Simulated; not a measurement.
**Rock-salt BaO**

These are PBE0 (PAW) values and carry that method's errors.

Run with plane-wave cutoff 500 eV, 6×6×6 k mesh, gaussian smearing 0.02 eV, scalar-relativistic PAW data made under PBE.

Cell: relaxed with r²SCAN: a = b = c = 5.544 Å, α = β = γ = 90.00°.

```json
{
 "band_gap": "4.05 eV (on the SCF k mesh)"
}
```

Measured, for comparison: band gap 4.4 eV (temperature not stated, no zero-point or thermal correction; as tabulated in Abedi et al. (2022), arXiv:2211.14644).

Note: cell and atoms aren't relaxed at this level (pressure -0.5 GPa).

Spin–orbit coupling is not included.

Static lattice: no zero-point or thermal effects.

The program is a first-principles code.
